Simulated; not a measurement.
## HfCl$_{4}$: computed property card

HfCl4:
```
HfCl4
1.0
    6.12464     0.00000     0.00000
    0.00000     7.13497     0.00000
   -1.97044     0.00000     5.70985
Hf Cl
2 8
Direct
  0.50000   0.66630   0.75000
  0.50000   0.33370   0.25000
  0.26684   0.38937   0.50448
  0.73316   0.61063   0.49552
  0.73316   0.38937   0.99552
  0.26684   0.61063   0.00448
  0.23901   0.12950   0.01236
  0.76099   0.87050   0.98764
  0.76099   0.12950   0.48764
  0.23901   0.87050   0.51236
```

Space group P2/c (No. 13); conventional cell a = 6.125 Å, b = 7.135 Å, c = 6.040 Å, α = 90.00°, β = 109.04°, γ = 90.00°.

Method: plane-wave PAW LDA. Structure relaxed to zero pressure with the same functional. Other levels are named where they apply.

### Cell and energy

- Volume per atom: 24.95 Å³
- Density: 4.26 g/cm³
- Formation energy from the elements (no fitted shifts): -1.78 eV/atom

### Electronic structure

* **Band gap**: 3.66 eV (indirect)
* **Valence-band maximum**: at Γ
* **Conduction-band minimum**: off the standard path, at k = (0.385, 0.000, -0.479) in fractions of the reciprocal vectors
* **Smallest direct gap on the standard path**: 3.71 eV
* **Electron effective mass**: 1.1, 3.4, 3.4 mₑ (principal values)
* **Hole effective mass**: 0.81, 1.1, 5.8 mₑ (principal values)

### Mechanics

- Bulk modulus (Birch–Murnaghan fit) = 14.4 GPa
- Pressure derivative B′ = 10.1

### Dielectric response

- Electronic dielectric constant ε∞ (DFPT): 3.44 (xx), 3.62 (yy), 3.89 (zz)
- Static dielectric constant ε0 (ions relaxed, cell fixed): 4.55 (xx), 5.12 (yy), 9.00 (zz)
- Born charges (a third of the trace): Hf +4.03, Cl -1.08 to -0.93 e

### Phonons

* **Highest zone-centre frequency (without LO–TO term)**: 390 cm^-1
* **Zone-centre stability**: no imaginary mode at Γ
* **Dynamical stability on the path**: stable (no imaginary branch)
* **Zero-point energy**: 32.0 meV/atom
* **Vibrational entropy at 300 K**: 37.2 J/(K·mol of atoms)

Measured values beside these (the calculation is for a static lattice, so differences also hold thermal and zero-point effects unless the basis says static lattice):

| quantity | measured | LDA | basis and source |
|---|---|---|---|
| ΔH_f (eV/atom) | -2.05 | -1.78 | room temperature; 298 K; as given in Amanda Wang, Ryan Kingsbury, Matthew McDermott et al., Scientific Reports (2021), doi:10.1038/s41598-021-94550-5 |

The workflow started from a Materials Project entry (that database holds measured and hypothetical structures alike); the Crystallography Open Database files this formula in space group No. 13, but the cells were not matched. Its standing as an ambient phase is unchecked. The LDA relaxation kept the symmetry of its start. The run is not spin-polarised. A crystal of weakly bound chains computed without a dispersion correction: the cell and the soft elastic constants depend strongly on that. The references are the lowest solids computed at this level, not always the standard phases (solids in place of the gases). Spin–orbit coupling is left out wherever it is not named.

Potentials: the earlier of the program's two PAW sets. The files were generated under PBE; for other functionals the program regenerates the frozen cores, and for LDA and PBEsol the local potential too.
